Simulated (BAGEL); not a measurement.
**PBE0/def2-TZVP (density fitting with cc-pvqz-jkfit) run of S2O (Disulfur monoxide)**

Aim: the energy change on altering one bond length of S2O (Disulfur monoxide) at PBE0/def2-TZVP (density fitting with cc-pvqz-jkfit), from 2 runs. 

The calculation is run with BAGEL 1.2.2.

2 further runs of the same task are left out: 2 that didn't finish. Runs told in other sessions of the task aren't counted.

**Measured values to compare with.**

From NIST CCCBDB, for the gas: dipole moment 1.47 D.

The runs below are set against these values where they give the same quantity.

## 1. Starting point

S2O: 3 atoms, total charge 0, spin state singlet. As SMILES, `O=S=S`. The coordinates come from a PBE0-D4/def2-TZVP relaxation.

Bond lengths: O1–S2 1.453 Å, S2–S3 1.880 Å. Angles: O1–S2–S3 117.8°.

## 2. The energy at PBE0/def2-TZVP (density fitting with cc-pvqz-jkfit)

dft.json reads:

```json
{ "bagel" : [

{
  "title" : "molecule",
  "basis" : "def2-tzvp.json",
  "df_basis" : "cc-pvqz-jkfit",
  "angstrom" : true,
  "geometry" : [
    { "atom" : "O", "xyz" : [       0.451630,       1.204020,       0.493170 ] },
    { "atom" : "S", "xyz" : [       0.529120,      -0.205510,       0.148940 ] },
    { "atom" : "S", "xyz" : [      -0.980740,      -0.998510,      -0.642110 ] }
  ]
},

{ "title" : "ks", "xc_func" : "pbe0", "charge" : 0 },

{ "title" : "print", "file" : "orbitals.molden", "orbitals" : true }

]}
```

The basis set def2-TZVP is read from a file made from the Basis Set Exchange's data (not shown).

Command:

```sh
$ BAGEL_NUM_THREADS=1 BAGEL dft.json > dft.out
```

Standard output:

```text
* using 1 threads per process

  ===============================================================
  ===============================================================

  *** Geometry ***

  { "atom" : "O", "xyz" : [      0.853457,      2.275268,      0.931956 ] },
  { "atom" : "S", "xyz" : [      0.999892,     -0.388358,      0.281456 ] },
  { "atom" : "S", "xyz" : [     -1.853330,     -1.886910,     -1.213412 ] },

  Number of auxiliary basis functions:      402

  Since a DF basis is specified, we compute 2- and 3-index integrals:
    o Being stored without compression. Storage requirement is 0.035 GB

  Number of basis functions:      105
  Number of electrons      :       40

    * METHOD: MOLECULE                             0.18

  *** Kohn-Sham DFT ***

    * Removing 4083 points whose weight is below 1.00e-10
    * Grid points: 40635

  === Nuclear Repulsion ===
   142.3417242412

       - DIIS with orbital gradients will be used.

  === KS iteration (pbe0 / def2-tzvp.json) ===
      0       -765.61614131          0.25761712           0.21
      1       -668.06028976          0.72302728           0.19
      2       -812.13783154          0.20591313           0.19
      3       -828.41667462          0.25018085           0.21
      4       -864.55590817          0.10790991           0.21
      5       -861.87372411          0.10080681           0.19
      6       -870.89487371          0.02842024           0.19
      7       -871.16254177          0.01775304           0.20
      8       -871.25834803          0.00859717           0.19
      9       -871.28927208          0.00072947           0.19
     10       -871.28941431          0.00031275           0.20
     11       -871.28944329          0.00020187           0.19
     12       -871.28946856          0.00002145           0.20
     13       -871.28946880          0.00000512           0.20
     14       -871.28946882          0.00000242           0.19
     15       -871.28946882          0.00000055           0.19
     16       -871.28946882          0.00000042           0.19
     17       -871.28946882          0.00000006           0.20
     18       -871.28946882          0.00000002           0.19
     19       -871.28946882          0.00000001           0.18
    * SCF iteration converged.

    * Permanent dipole moment:
           (   -0.159638,     0.555887,     0.086119) a.u.

    * METHOD: KS                                   4.11

    * METHOD: PRINT                                0.03

  ===============================================================
```

It took 4.5 s on 1 thread of Arm Neoverse V1, shared host; peak memory 0.24 GiB.

## 3. The distorted shape, same level

input.json reads:

```json
{ "bagel": [

{
  "title": "molecule",
  "basis": "def2-tzvp.json",
  "df_basis": "cc-pvqz-jkfit",
  "angstrom": "true",
  "geometry": [
    { "atom": "O", "xyz": [       0.412887,       1.908753,       0.665277 ] },
    { "atom": "S", "xyz": [       0.529120,      -0.205510,       0.148940 ] },
    { "atom": "S", "xyz": [      -0.980740,      -0.998510,      -0.642110 ] }
  ]
},

{ "title": "ks", "xc_func": "pbe0" },

{ "title": "print", "file": "orbitals.molden", "orbitals": "true" }

]}
```

The basis set def2-TZVP is read from a file made from the Basis Set Exchange's data (not shown).

Command:

```sh
$ BAGEL_NUM_THREADS=1 BAGEL input.json > input.out
```

Standard output:

```text
* using 1 threads per process

  ===============================================================
  ===============================================================

  *** Geometry ***

  { "atom" : "O", "xyz" : [      0.780243,      3.607020,      1.257191 ] },
  { "atom" : "S", "xyz" : [      0.999892,     -0.388358,      0.281456 ] },
  { "atom" : "S", "xyz" : [     -1.853330,     -1.886910,     -1.213412 ] },

  Number of auxiliary basis functions:      402

  Since a DF basis is specified, we compute 2- and 3-index integrals:
    o Being stored without compression. Storage requirement is 0.035 GB

  Number of basis functions:      105
  Number of electrons      :       40

    * METHOD: MOLECULE                             0.18

  *** Kohn-Sham DFT ***

    * Removing 3487 points whose weight is below 1.00e-10
    * Grid points: 41231

  === Nuclear Repulsion ===
   122.6068377662

       - DIIS with orbital gradients will be used.

  === KS iteration (pbe0 / def2-tzvp.json) ===
      0       -760.82751023          0.21492621           0.20
      1       -538.14362894          0.44950466           0.20
      2       -722.55809926          0.21841774           0.19
      3       -842.34087845          0.17296187           0.19
      4       -867.89131759          0.06059109           0.19
      5       -864.19232346          0.09176901           0.19
      6       -868.52192942          0.05710941           0.20
      7       -869.13740732          0.05202274           0.19
      8       -869.80591248          0.04393456           0.19
      9       -870.52959435          0.02876184           0.19
     10       -871.11280614          0.00555476           0.18
     11       -871.10828051          0.00633551           0.19
     12       -871.09373359          0.00828846           0.18
     13       -871.11830139          0.00456651           0.19
     14       -871.12810148          0.00044003           0.18
     15       -871.12805771          0.00073521           0.20
     16       -871.12824414          0.00047501           0.20
     17       -871.12834914          0.00026533           0.19
     18       -871.12839291          0.00003062           0.19
     19       -871.12839311          0.00002210           0.20
     20       -871.12839335          0.00000248           0.20
     21       -871.12839336          0.00000188           0.19
     22       -871.12839336          0.00000205           0.20
     23       -871.12839336          0.00000031           0.20
     24       -871.12839336          0.00000015           0.20
     25       -871.12839336          0.00000004           0.19
     26       -871.12839336          0.00000003           0.20
     27       -871.12839336          0.00000004           0.20
     28       -871.12839336          0.00000000           0.20
    * SCF iteration converged.

    * Permanent dipole moment:
           (    0.174102,     1.493121,     0.463162) a.u.

    * METHOD: KS                                   5.81

    * METHOD: PRINT                                0.03

  ===============================================================
```

It took 6.3 s on 1 thread of Arm Neoverse V1, shared host; peak memory 0.24 GiB.

## 4. Results

Level: PBE0/def2-TZVP (density fitting with cc-pvqz-jkfit).

| quantity | value |
| --- | --- |
| first shape: total energy | -871.28947 Eh |
| first shape: dipole moment | 1.49 D |
| first shape: HOMO energy | -8.12 eV |
| first shape: LUMO energy | -3.92 eV |
| first shape: HOMO–LUMO gap | 4.20 eV |
| distorted shape: total energy | -871.12839 Eh |
| distorted shape: dipole moment | 4.00 D |
| distorted shape: HOMO energy | -7.90 eV |
| distorted shape: LUMO energy | -5.44 eV |
| distorted shape: HOMO–LUMO gap | 2.46 eV |
| energy change with the O1–S2 bond stretched from 1.453 to 2.180 Å | 4.383 eV |

What this shows: With the O1–S2 bond stretched from 1.453 to 2.180 Å the energy rises by 4.38 eV (101 kcal/mol). A restricted reference can't describe the breaking bond well at this length. The measured dipole moment is 1.47 D (NIST CCCBDB); the computed value is 0.02 D (1.1 %) too high.
